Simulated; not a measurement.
## Enthalpy of formation of some intermetallic compounds

Method: PBEsol (PAW). References are measured values at room or unstated temperature, uncorrected, so that the deviations hold thermal and zero-point effects besides the level's error. The table is a random draw of 8 from 17 solids with such references.

Values in eV/atom.

```csv
solid,reference,PBEsol,deviation (eV/atom)
L1₂ (Cu3Au-type) Al3Sc,-0.451†,-0.473,-0.022
CsCl-type CuZn,-0.124†,-0.103,+0.021
CsCl-type RuAl,-0.644†,-0.628,+0.016
CsCl-type FeAl,-0.260†,-0.335,-0.075
"ZrAl3 (I4/mmm, No. 139)",-0.502†,-0.503,-0.001
"TiAl3 (I4/mmm, No. 139)",-0.379†,-0.405,-0.026
L1₀ (CuAu-type) TiAl,-0.38†,-0.411,-0.031
L1₀ (CuAu-type) CuAu,-0.093†,-0.055,+0.038
```

Over these 8 solids the mean deviation is -0.010 eV/atom, the mean absolute deviation 0.029 eV/atom (median 0.024 eV/atom), and the worst case CsCl-type FeAl at -0.075 eV/atom (its reference is marked and can be at fault); the value is below the reference in 5 of 8 cases. Over all 17 the mean deviation is -0.003 eV/atom and the mean absolute deviation 0.037 eV/atom (median 0.030 eV/atom).

Spin–orbit coupling is left out, also for the solids with elements from indium on (L1₀ (CuAu-type) CuAu); its size isn't shown.

† marks references with one source in our tables, § those from which another value on file, of any temperature, differs by over 15 %.

Differences are worked out from the printed values.

The solid named is at each level's own relaxed cell; a reference phase can be a single point on another level's cell. The program's density-functional and Hartree–Fock values are scalar-relativistic unless marked +SOC, with PAW data made under PBE.

Run without spin polarisation: ZrAl3, TiAl3. The value for CsCl-type FeAl is for a state without magnetic moments; semilocal functionals often favour a ferromagnetic state for it, which isn't compared here.

Not in this set, of the intermetallic compounds with a reference value in our tables and a result at some level: 38 for no value at PBEsol (not run, a failed fit, an unstable or unbound cell, or a value held back for tests); 29 for a reference of another kind, counted apart (A15 Cr3Ga, Cr5Ge3 (I4/mcm, No. 140), Dy7Rh3 (P6₃mc, No. 186), FeGe2 (I4/mcm, No. 140), FeGe (P6/mmm, No. 191) and 24 more); 3 left out because their PBEsol runs ended without magnetic moments, which need not be wrong, as CsCl-type FeTi and HfCo are non-magnetic (CsCl-type FeTi, CsCl-type HfCo, TaCo2 (Fd-3m, No. 227)). These can be a level's worst cases. At least 12 more with a reference value are held back for tests. Layered and molecular crystals are counted apart.

References as tabulated in Wang et al. (2021), doi:10.1038/s41598-021-94550-5; Nepal et al. (2020), arXiv:2007.11150; Zope and Mishin (2003), arXiv:cond-mat/0306298; Nepal et al. (2019), arXiv:1905.09348.
